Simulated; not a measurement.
SnO2 (rutile): measured values beside static-lattice DFT from the program (plane waves, PAW), each functional on its own relaxed cell.

Basis and source of the measured values:
- a, c: room temperature; as given in Zenji Hiroi, Progress in Solid State Chemistry (2015), arXiv:1503.02262
- ε∞: temperature not stated; as given in Jiangang He, Cesare Franchini, Journal of Physics Condensed Matter (2017), arXiv:1706.08159
- K_Hill: temperature not stated; as given in Cormac Toher, Corey Oses, Jose J. Plata et al., Physical Review Materials (2017), arXiv:1611.05714
- C11, C12, C13, C33, C44: temperature not stated; as given in arXiv:1811.08464

```tsv
quantity	measured	r²SCAN
a (Å)	…	4.760
c (Å)	…	3.201
ε∞	…	4.12
K_Hill (GPa)	…	207
C11 (GPa)	…	254
C12 (GPa)	…	175
C13 (GPa)	…	152
C33 (GPa)	…	438
C44 (GPa)	…	99.5
```

Complete the blanks.


- a (Å), measured: 4.737
- c (Å), measured: 3.186
- ε∞, measured: 4.06
- K_Hill (GPa), measured: 212
- C11 (GPa), measured: 262
- C12 (GPa), measured: 177
- C13 (GPa), measured: 156
- C33 (GPa), measured: 450
- C44 (GPa), measured: 103

Where the basis is not the static lattice, differences also hold thermal and zero-point effects, which the calculations leave out.

The cell was relaxed under the symmetry of its start. Scalar-relativistic: spin–orbit coupling is off unless named, which matters more the heavier the elements.

Potentials: the later of the program's two PAW sets.

The program is a plane-wave DFT code.
